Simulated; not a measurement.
# Al2H2 (triplet): PBE, r2SCAN, PBE0, B3LYP, wB97M-V, B2PLYP over vertical spin and charge gaps, cc-pVTZ, part 2 of 3

Gaussian basis; cc-pVTZ, all electrons in the functionals, frozen cores in the correlation of double hybrids and RPA. Earlier steps stand in the parts before.

## Step 15: PBE0, charge 1, doublet

Input file in.yaml:

```yaml
crystal:
  periodic: [false, false, false]
  atoms:
    - {symbol: Al, position_ang: [0.000000, 0.000000, -1.200958]}
    - {symbol: Al, position_ang: [0.000000, 0.000000, 1.344142]}
    - {symbol: H, position_ang: [0.000000, 1.418400, -1.916458]}
    - {symbol: H, position_ang: [0.000000, -1.418400, -1.916458]}
basis:
  gaussian: {orbitals: cc-pVTZ}
total_charge: 1
magnetization: {spin_polarized: true, initial_magnetization: 1}
hamiltonian: {xc: {name: PBE0}}
output: {forces: true, orbitals: {seedname: orbitals}}
```

The run is started by

```sh
$ dft run in.yaml --threads 2 --pin off --events-out ev --progress --plain --max-ram 24576MiB --backend cuda --devices 0, --max-vram 18GiB
```

The program printed, shortened:

```text
Functional definition: PBE0
  name "PBE0"
  cite "Adamo & Barone, J. Chem. Phys. 110, 6158 (1999) doi:10.1063/1.478522"
  cite "Perdew, Burke & Ernzerhof, Phys. Rev. Lett. 77, 3865 (1996) doi:10.1103/PhysRevLett.77.3865"
  parent pbe
[...]
690 factors; their error is unknown
[...]
mean field -13211.41042469 eV, -485.5103780917 hartree, gradient 6.0e-6 eV, S^2 0.758175; 1 other end points of the search recorded, 0 dependent functions left out
[...]
Total energy: -13211.41045788 eV, -485.5103793114 hartree
Atom 0 at     0.000000     0.000000    -1.200958 Å, force     0.000000     0.000000    -1.952175 eV/Å
Atom 1 at     0.000000     0.000000     1.344142 Å, force    -0.000000     0.000000     1.402165 eV/Å
Atom 2 at     0.000000     1.418400    -1.916458 Å, force    -0.000000    -0.023772     0.275005 eV/Å
Atom 3 at     0.000000    -1.418400    -1.916458 Å, force    -0.000000     0.023772     0.275005 eV/Å
Dipole moment:    -0.000000     0.000000     0.615193 e Å
```

Run time: 10 s. Hardware: 1 × H100 (card shared with other runs) with 2 threads of AMD EPYC 7R13, shared host; peak host memory 0.79 GiB.

From the report: ⟨S²⟩ of the determinant 0.758 (pure doublet: 0.75).

From charge 0, triplet: +6.757 eV.

## Step 16: PBE0, charge 1, quartet

in.yaml, as its differences from that of step 15:

```diff
@@ -10,4 +10,4 @@
 total_charge: 1
-magnetization: {spin_polarized: true, initial_magnetization: 1}
+magnetization: {spin_polarized: true, initial_magnetization: 3}
 hamiltonian: {xc: {name: PBE0}}
-output: {forces: true, orbitals: {seedname: orbitals}}
+output: {orbitals: {seedname: orbitals}}
```

Same command.

The program printed, shortened:

```text
Functional definition: PBE0
  name "PBE0"
  cite "Adamo & Barone, J. Chem. Phys. 110, 6158 (1999) doi:10.1063/1.478522"
  cite "Perdew, Burke & Ernzerhof, Phys. Rev. Lett. 77, 3865 (1996) doi:10.1103/PhysRevLett.77.3865"
  parent pbe
[...]
690 factors; their error is unknown
[...]
mean field -13207.73881042 eV, -485.3754487560 hartree, gradient 1.9e-6 eV, S^2 3.753532; 4 other end points of the search recorded, 0 dependent functions left out
reference -13207.73884424 eV, -485.3754499989 hartree; 15, 12 occupied and 81, 84 virtual orbitals, 690 factors
Total energy: -13207.73884424 eV, -485.3754499989 hartree
```

It took 11 s on 1 × H100 (card shared with other runs) with 2 threads of AMD EPYC 7R13, shared host; peak host memory 0.79 GiB.

From the report: ⟨S²⟩ of the determinant 3.754 (pure quartet: 3.75).

From charge 0, triplet: +10.428 eV.

## Step 17: B3LYP, charge 0, triplet

in.yaml, as its differences from that of step 16:

```diff
@@ -9,5 +9,3 @@
   gaussian: {orbitals: cc-pVTZ}
-total_charge: 1
-magnetization: {spin_polarized: true, initial_magnetization: 3}
-hamiltonian: {xc: {name: PBE0}}
-output: {orbitals: {seedname: orbitals}}
+magnetization: {spin_polarized: true, initial_magnetization: 2}
+hamiltonian: {xc: {name: B3LYP}}
```

The command is unchanged.

The program printed, shortened:

```text
Functional definition: B3LYP
  name "B3LYP"
  cite "Stephens, Devlin, Chabalowski & Frisch, J. Phys. Chem. 98, 11623 (1994) doi:10.1021/j100096a001"
  cite "Becke, Phys. Rev. A 38, 3098 (1988) doi:10.1103/PhysRevA.38.3098"
  cite "Lee, Yang & Parr, Phys. Rev. B 37, 785 (1988) doi:10.1103/PhysRevB.37.785"
  cite "Vosko, Wilk & Nusair, Can. J. Phys. 58, 1200 (1980) doi:10.1139/p80-159"
[...]
690 factors; their error is unknown
[...]
mean field -13225.62659194 eV, -486.0328126023 hartree, gradient 2.5e-5 eV, S^2 2.004744; 1 other end points of the search recorded, 0 dependent functions left out
reference -13225.62681777 eV, -486.0328209014 hartree; 15, 13 occupied and 81, 83 virtual orbitals, 690 factors
Total energy: -13225.62681777 eV, -486.0328209014 hartree
```

Wall time 7.5 s (1 × H100 (card shared with other runs) with 2 threads of AMD EPYC 7R13, shared host); peak host memory 0.78 GiB.

From the report: ⟨S²⟩ of the determinant 2.005 (pure triplet: 2.00).

## Step 18: B3LYP, charge 0, singlet

in.yaml, as its differences from that of step 17:

```diff
@@ -9,3 +9,3 @@
   gaussian: {orbitals: cc-pVTZ}
-magnetization: {spin_polarized: true, initial_magnetization: 2}
+magnetization: {spin_polarized: true, initial_magnetization: 0}
 hamiltonian: {xc: {name: B3LYP}}
```

The run is started by

```sh
$ dft run in.yaml --threads 1 --pin off --events-out ev --progress --plain --max-ram 4096MiB --backend cpu
```

The program printed, shortened:

```text
Functional definition: B3LYP
  name "B3LYP"
  cite "Stephens, Devlin, Chabalowski & Frisch, J. Phys. Chem. 98, 11623 (1994) doi:10.1021/j100096a001"
  cite "Becke, Phys. Rev. A 38, 3098 (1988) doi:10.1103/PhysRevA.38.3098"
  cite "Lee, Yang & Parr, Phys. Rev. B 37, 785 (1988) doi:10.1103/PhysRevB.37.785"
  cite "Vosko, Wilk & Nusair, Can. J. Phys. 58, 1200 (1980) doi:10.1139/p80-159"
[...]
690 factors; their error is unknown
[...]
mean field -13225.86380396 eV, -486.0415299831 hartree, gradient 1.2e-5 eV, S^2 0.529677; 8 other end points of the search recorded, 0 dependent functions left out
reference -13225.86403220 eV, -486.0415383707 hartree; 14, 14 occupied and 82, 82 virtual orbitals, 690 factors
Total energy: -13225.86403220 eV, -486.0415383707 hartree
```

It took 10 s on 1 thread of AMD EPYC 7R13, shared host.

From the report: ⟨S²⟩ of the determinant 0.530 (pure singlet: 0.00). The determinant is far from a pure spin state, so its energy mixes those of several spin states (harmless only where they are near-degenerate, as at dissociation).

From charge 0, triplet: -0.237 eV.

## Step 19: B3LYP, charge 0, quintet

in.yaml, as its differences from that of step 18:

```diff
@@ -9,3 +9,3 @@
   gaussian: {orbitals: cc-pVTZ}
-magnetization: {spin_polarized: true, initial_magnetization: 0}
+magnetization: {spin_polarized: true, initial_magnetization: 4}
 hamiltonian: {xc: {name: B3LYP}}
```

The run is started by

```sh
$ dft run in.yaml --threads 2 --pin off --events-out ev --progress --plain --max-ram 24576MiB --backend cuda --devices 0, --max-vram 18GiB
```

The program printed, shortened:

```text
Functional definition: B3LYP
  name "B3LYP"
  cite "Stephens, Devlin, Chabalowski & Frisch, J. Phys. Chem. 98, 11623 (1994) doi:10.1021/j100096a001"
  cite "Becke, Phys. Rev. A 38, 3098 (1988) doi:10.1103/PhysRevA.38.3098"
  cite "Lee, Yang & Parr, Phys. Rev. B 37, 785 (1988) doi:10.1103/PhysRevB.37.785"
  cite "Vosko, Wilk & Nusair, Can. J. Phys. 58, 1200 (1980) doi:10.1139/p80-159"
[...]
690 factors; their error is unknown
[...]
mean field -13221.61627414 eV, -485.8854361412 hartree, gradient 5.2e-5 eV, S^2 6.002135; 1 other end points of the search recorded, 0 dependent functions left out
reference -13221.61649923 eV, -485.8854444133 hartree; 16, 12 occupied and 80, 84 virtual orbitals, 690 factors
Total energy: -13221.61649923 eV, -485.8854444133 hartree
```

Wall time 12 s (1 × H100 (card shared with other runs) with 2 threads of AMD EPYC 7R13, shared host); peak host memory 0.78 GiB.

From the report: ⟨S²⟩ of the determinant 6.002 (pure quintet: 6.00).

From charge 0, triplet: +4.010 eV.

## Step 20: B3LYP, charge 1, doublet

in.yaml, as its differences from that of step 19:

```diff
@@ -9,3 +9,4 @@
   gaussian: {orbitals: cc-pVTZ}
-magnetization: {spin_polarized: true, initial_magnetization: 4}
+total_charge: 1
+magnetization: {spin_polarized: true, initial_magnetization: 1}
 hamiltonian: {xc: {name: B3LYP}}
```

The command is unchanged.

The program printed, shortened:

```text
Functional definition: B3LYP
  name "B3LYP"
  cite "Stephens, Devlin, Chabalowski & Frisch, J. Phys. Chem. 98, 11623 (1994) doi:10.1021/j100096a001"
  cite "Becke, Phys. Rev. A 38, 3098 (1988) doi:10.1103/PhysRevA.38.3098"
  cite "Lee, Yang & Parr, Phys. Rev. B 37, 785 (1988) doi:10.1103/PhysRevB.37.785"
  cite "Vosko, Wilk & Nusair, Can. J. Phys. 58, 1200 (1980) doi:10.1139/p80-159"
[...]
690 factors; their error is unknown
[...]
mean field -13218.98870216 eV, -485.7888746522 hartree, gradient 3.9e-5 eV, S^2 0.756112; 1 other end points of the search recorded, 0 dependent functions left out
reference -13218.98893964 eV, -485.7888833794 hartree; 14, 13 occupied and 82, 83 virtual orbitals, 690 factors
Total energy: -13218.98893964 eV, -485.7888833794 hartree
```

Run time: 12 s. Hardware: 1 × H100 (card shared with other runs) with 2 threads of AMD EPYC 7R13, shared host; peak host memory 0.78 GiB.

From the report: ⟨S²⟩ of the determinant 0.756 (pure doublet: 0.75).

From charge 0, triplet: +6.638 eV.

## Step 21: B3LYP, charge 1, quartet

in.yaml, as its differences from that of step 20:

```diff
@@ -10,3 +10,3 @@
 total_charge: 1
-magnetization: {spin_polarized: true, initial_magnetization: 1}
+magnetization: {spin_polarized: true, initial_magnetization: 3}
 hamiltonian: {xc: {name: B3LYP}}
```

The command is unchanged.

The program printed, shortened:

```text
Functional definition: B3LYP
  name "B3LYP"
  cite "Stephens, Devlin, Chabalowski & Frisch, J. Phys. Chem. 98, 11623 (1994) doi:10.1021/j100096a001"
  cite "Becke, Phys. Rev. A 38, 3098 (1988) doi:10.1103/PhysRevA.38.3098"
  cite "Lee, Yang & Parr, Phys. Rev. B 37, 785 (1988) doi:10.1103/PhysRevB.37.785"
  cite "Vosko, Wilk & Nusair, Can. J. Phys. 58, 1200 (1980) doi:10.1139/p80-159"
[...]
690 factors; their error is unknown
[...]
mean field -13215.11817130 eV, -485.6466352664 hartree, gradient 9.2e-6 eV, S^2 3.770132; 4 other end points of the search recorded, 0 dependent functions left out
reference -13215.11839861 eV, -485.6466436199 hartree; 15, 12 occupied and 81, 84 virtual orbitals, 690 factors
Total energy: -13215.11839861 eV, -485.6466436199 hartree
```

Run time: 12 s. Hardware: 1 × H100 (card shared with other runs) with 2 threads of AMD EPYC 7R13, shared host; peak host memory 0.78 GiB.

From the report: ⟨S²⟩ of the determinant 3.770 (pure quartet: 3.75).

From charge 0, triplet: +10.508 eV.

## Step 22: wB97M-V, charge 0, triplet

in.yaml, as its differences from that of step 21:

```diff
@@ -9,4 +9,4 @@
   gaussian: {orbitals: cc-pVTZ}
-total_charge: 1
-magnetization: {spin_polarized: true, initial_magnetization: 3}
-hamiltonian: {xc: {name: B3LYP}}
+magnetization: {spin_polarized: true, initial_magnetization: 2}
+hamiltonian: {xc: {name: wB97M-V}}
+output: {orbitals: {seedname: orbitals}}
```

Same command.

The program printed, shortened:

```text
Functional definition: wB97M-V
  name "wB97M-V"
  cite "Mardirossian & Head-Gordon, J. Chem. Phys. 144, 214110 (2016) doi:10.1063/1.4952647"
  cite "Becke, J. Chem. Phys. 107, 8554 (1997) doi:10.1063/1.475007"
  cite "Vydrov & Van Voorhis, J. Chem. Phys. 133, 244103 (2010) doi:10.1063/1.3521275"
  # Of w^i u^j: cxij and so on, Table III.
[...]
  gx(w, u) = 1 - cx + cx01*u + cx10*w
[...]
      + integral(e_c_pw_mod_opposite_spin*gos(b97_w_opposite, b97_u_opposite)) + vv10(b, c)
666 factors; their error is unknown
168 factors; integrals over basis functions are off by at most 6.5e-5 eV
[...]
mean field -13223.09490465 eV, -485.9397748101 hartree, gradient 2.5e-5 eV, S^2 2.002870; 1 other end points of the search recorded, 0 dependent functions left out
reference -13223.09494715 eV, -485.9397763722 hartree; 15, 13 occupied and 81, 83 virtual orbitals, 666 factors
Total energy: -13223.09494715 eV, -485.9397763722 hartree
```

It took 9 s on 1 × H100 (card shared with other runs) with 2 threads of AMD EPYC 7R13, shared host; peak host memory 0.86 GiB.

From the report: ⟨S²⟩ of the determinant 2.003 (pure triplet: 2.00).

## Step 23: wB97M-V, charge 0, singlet

in.yaml, as its differences from that of step 22:

```diff
@@ -9,3 +9,3 @@
   gaussian: {orbitals: cc-pVTZ}
-magnetization: {spin_polarized: true, initial_magnetization: 2}
+magnetization: {spin_polarized: true, initial_magnetization: 0}
 hamiltonian: {xc: {name: wB97M-V}}
```

The run is started by

```sh
$ dft run in.yaml --threads 1 --pin off --events-out ev --progress --plain --max-ram 4096MiB --backend cpu
```

The program printed, shortened:

```text
Functional definition: wB97M-V
  name "wB97M-V"
  cite "Mardirossian & Head-Gordon, J. Chem. Phys. 144, 214110 (2016) doi:10.1063/1.4952647"
  cite "Becke, J. Chem. Phys. 107, 8554 (1997) doi:10.1063/1.475007"
  cite "Vydrov & Van Voorhis, J. Chem. Phys. 133, 244103 (2010) doi:10.1063/1.3521275"
  # Of w^i u^j: cxij and so on, Table III.
[...]
  gx(w, u) = 1 - cx + cx01*u + cx10*w
[...]
      + integral(e_c_pw_mod_opposite_spin*gos(b97_w_opposite, b97_u_opposite)) + vv10(b, c)
666 factors; their error is unknown
168 factors; integrals over basis functions are off by at most 6.5e-5 eV
[...]
mean field -13223.45504716 eV, -485.9530098035 hartree, gradient 1.3e-5 eV, S^2 0.000000; 3 other end points of the search recorded, 0 dependent functions left out
reference -13223.45509274 eV, -485.9530114784 hartree; 14, 14 occupied and 82, 82 virtual orbitals, 666 factors
Total energy: -13223.45509274 eV, -485.9530114784 hartree
```

It took 18 s on 1 thread of AMD EPYC 7R13, shared host; peak memory 0.37 GiB.

From the report: ⟨S²⟩ of the determinant 0.000 (pure singlet: 0.00).

From charge 0, triplet: -0.360 eV.

## Step 24: wB97M-V, charge 0, quintet

in.yaml, as its differences from that of step 23:

```diff
@@ -9,3 +9,3 @@
   gaussian: {orbitals: cc-pVTZ}
-magnetization: {spin_polarized: true, initial_magnetization: 0}
+magnetization: {spin_polarized: true, initial_magnetization: 4}
 hamiltonian: {xc: {name: wB97M-V}}
```

The run is started by

```sh
$ dft run in.yaml --threads 2 --pin off --events-out ev --progress --plain --max-ram 24576MiB --backend cuda --devices 0, --max-vram 18GiB
```

The program printed, shortened:

```text
Functional definition: wB97M-V
  name "wB97M-V"
  cite "Mardirossian & Head-Gordon, J. Chem. Phys. 144, 214110 (2016) doi:10.1063/1.4952647"
  cite "Becke, J. Chem. Phys. 107, 8554 (1997) doi:10.1063/1.475007"
  cite "Vydrov & Van Voorhis, J. Chem. Phys. 133, 244103 (2010) doi:10.1063/1.3521275"
  # Of w^i u^j: cxij and so on, Table III.
[...]
  gx(w, u) = 1 - cx + cx01*u + cx10*w
[...]
      + integral(e_c_pw_mod_opposite_spin*gos(b97_w_opposite, b97_u_opposite)) + vv10(b, c)
666 factors; their error is unknown
168 factors; integrals over basis functions are off by at most 6.5e-5 eV
[...]
mean field -13218.92472437 eV, -485.7865235115 hartree, gradient 3.1e-5 eV, S^2 6.000951; 2 other end points of the search recorded, 0 dependent functions left out
reference -13218.92476628 eV, -485.7865250516 hartree; 16, 12 occupied and 80, 84 virtual orbitals, 666 factors
Total energy: -13218.92476628 eV, -485.7865250516 hartree
```

Wall time 13 s (1 × H100 (card shared with other runs) with 2 threads of AMD EPYC 7R13, shared host); peak host memory 0.87 GiB.

From the report: ⟨S²⟩ of the determinant 6.001 (pure quintet: 6.00).

From charge 0, triplet: +4.170 eV.

## Step 25: wB97M-V, charge 1, doublet

in.yaml, as its differences from that of step 24:

```diff
@@ -9,4 +9,5 @@
   gaussian: {orbitals: cc-pVTZ}
-magnetization: {spin_polarized: true, initial_magnetization: 4}
+total_charge: 1
+magnetization: {spin_polarized: true, initial_magnetization: 1}
 hamiltonian: {xc: {name: wB97M-V}}
-output: {orbitals: {seedname: orbitals}}
+output: {forces: true, orbitals: {seedname: orbitals}}
```

Same command.

The program printed:

```text
Functional definition: wB97M-V
  name "wB97M-V"
  cite "Mardirossian & Head-Gordon, J. Chem. Phys. 144, 214110 (2016) doi:10.1063/1.4952647"
  cite "Becke, J. Chem. Phys. 107, 8554 (1997) doi:10.1063/1.475007"
  cite "Vydrov & Van Voorhis, J. Chem. Phys. 133, 244103 (2010) doi:10.1063/1.3521275"
  # Of w^i u^j: cxij and so on, Table III.
  parameter omega = 0.3/bohr
  parameter cx = 0.15
  parameter cx01 = 1.007
  parameter cx10 = 0.259
  parameter css00 = 0.443
  parameter css04 = -1.437
  parameter css10 = -4.535
  parameter css20 = -3.390
  parameter css43 = 4.278
  parameter cos00 = 1.000
  parameter cos10 = 1.358
  parameter cos20 = 2.924
  parameter cos21 = -8.812
  parameter cos60 = -1.390
  parameter cos61 = 9.142
  parameter b = 6.0
  parameter c = 0.01
  gx(w, u) = 1 - cx + cx01*u + cx10*w
  gss(w, u) = css00 + css04*u^4 + css10*w + css20*w^2 + css43*w^4*u^3
  gos(w, u) = cos00 + cos10*w + (cos20 + cos21*u)*w^2 + (cos60 + cos61*u)*w^6
  exchange = spin_sum(e_x_unif_sr(omega)*gx(b97_w, b97_u_x)) + cx*exact_x_sr(omega) + exact_x_lr(omega)
  correlation = spin_sum(e_c_pw_mod_same_spin*gss(b97_w, b97_u_same))
      + integral(e_c_pw_mod_opposite_spin*gos(b97_w_opposite, b97_u_opposite)) + vv10(b, c)
666 factors; their error is unknown
168 factors; integrals over basis functions are off by at most 6.5e-5 eV
mean field evaluation 1: about -13215.5039 eV, gradient 9.4e0 eV
mean field evaluation 2: about -13216.5628 eV, gradient 2.6e0 eV
mean field evaluation 4: about -13216.6442 eV, gradient 3.4e-1 eV
mean field evaluation 8: about -13216.6665 eV, gradient 8.7e-2 eV
mean field evaluation 16: about -13216.6666 eV, gradient 9.4e-5 eV
mean field -13216.66659548 eV, -485.7035388056 hartree, gradient 2.5e-5 eV, S^2 0.754138; 1 other end points of the search recorded, 0 dependent functions left out
the calculation of the forces begins
reference -13216.66664470 eV, -485.7035406143 hartree; 14, 13 occupied and 82, 83 virtual orbitals, 666 factors
Total energy: -13216.66664470 eV, -485.7035406143 hartree
Atom 0 at     0.000000     0.000000    -1.200958 Å, force     0.000000     0.000000    -2.131106 eV/Å
Atom 1 at     0.000000     0.000000     1.344142 Å, force    -0.000000    -0.000000     1.414195 eV/Å
Atom 2 at     0.000000     1.418400    -1.916458 Å, force    -0.000000    -0.179543     0.358456 eV/Å
Atom 3 at     0.000000    -1.418400    -1.916458 Å, force    -0.000000     0.179543     0.358456 eV/Å
Dipole moment:    -0.000000     0.000000     0.660191 e Å
```

Wall time 12 s (1 × H100 (card shared with other runs) with 2 threads of AMD EPYC 7R13, shared host); peak host memory 0.86 GiB.

From the report: ⟨S²⟩ of the determinant 0.754 (pure doublet: 0.75).

From charge 0, triplet: +6.428 eV.

## Step 26: wB97M-V, charge 1, quartet

in.yaml, as its differences from that of step 25:

```diff
@@ -10,4 +10,4 @@
 total_charge: 1
-magnetization: {spin_polarized: true, initial_magnetization: 1}
+magnetization: {spin_polarized: true, initial_magnetization: 3}
 hamiltonian: {xc: {name: wB97M-V}}
-output: {forces: true, orbitals: {seedname: orbitals}}
+output: {orbitals: {seedname: orbitals}}
```

The command is unchanged.

The program printed, shortened:

```text
Functional definition: wB97M-V
  name "wB97M-V"
  cite "Mardirossian & Head-Gordon, J. Chem. Phys. 144, 214110 (2016) doi:10.1063/1.4952647"
  cite "Becke, J. Chem. Phys. 107, 8554 (1997) doi:10.1063/1.475007"
  cite "Vydrov & Van Voorhis, J. Chem. Phys. 133, 244103 (2010) doi:10.1063/1.3521275"
  # Of w^i u^j: cxij and so on, Table III.
[...]
  gx(w, u) = 1 - cx + cx01*u + cx10*w
[...]
      + integral(e_c_pw_mod_opposite_spin*gos(b97_w_opposite, b97_u_opposite)) + vv10(b, c)
666 factors; their error is unknown
168 factors; integrals over basis functions are off by at most 6.5e-5 eV
[...]
mean field -13212.49386456 eV, -485.5501937727 hartree, gradient 3.7e-5 eV, S^2 3.771962; 2 other end points of the search recorded, 0 dependent functions left out
reference -13212.49390915 eV, -485.5501954112 hartree; 15, 12 occupied and 81, 84 virtual orbitals, 666 factors
Total energy: -13212.49390915 eV, -485.5501954112 hartree
```

Wall time 11 s (1 × H100 (card shared with other runs) with 2 threads of AMD EPYC 7R13, shared host); peak host memory 0.86 GiB.

From the report: ⟨S²⟩ of the determinant 3.772 (pure quartet: 3.75).

From charge 0, triplet: +10.601 eV.

## Step 27: B2PLYP, charge 0, triplet

in.yaml, as its differences from that of step 26:

```diff
@@ -9,5 +9,4 @@
   gaussian: {orbitals: cc-pVTZ}
-total_charge: 1
-magnetization: {spin_polarized: true, initial_magnetization: 3}
-hamiltonian: {xc: {name: wB97M-V}}
-output: {orbitals: {seedname: orbitals}}
+magnetization: {spin_polarized: true, initial_magnetization: 2}
+hamiltonian: {xc: {name: B2PLYP}}
+correlation: {electrons: outside_noble_gas}
```

Same command.

The program printed, shortened:

```text
Functional definition: B2PLYP
  name "B2PLYP"
  cite "Grimme, J. Chem. Phys. 124, 034108 (2006) doi:10.1063/1.2148954"
  cite "Becke, Phys. Rev. A 38, 3098 (1988) doi:10.1103/PhysRevA.38.3098"
  cite "Lee, Yang & Parr, Phys. Rev. B 37, 785 (1988) doi:10.1103/PhysRevB.37.785"
[...]
591 factors; integrals over basis functions are off by at most 1.3e-3 eV
[...]
mean field -13216.73749231 eV, -485.7061442160 hartree, gradient 6.7e-6 eV, S^2 2.010258; 2 other end points of the search recorded, 0 dependent functions left out
10 core orbitals not correlated: weight in the atoms' cores, before any rotation towards them, 1.000 or more for the frozen orbitals, at most 0.000 for the correlated occupied ones
reference -13216.73763430 eV, -485.7061494340 hartree; 5, 3 occupied and 81, 83 virtual orbitals, 591 factors
second order -4.24848146 eV of doubles, -0.00000000 eV of singles
Total energy: -13217.88472429 eV, -485.7483042137 hartree
```

Run time: 9.5 s. Hardware: 1 × H100 (card shared with other runs) with 2 threads of AMD EPYC 7R13, shared host; peak host memory 0.77 GiB.

From the report: ⟨S²⟩ of the determinant 2.010 (pure triplet: 2.00).

(Part 2 of 3 ends here.)
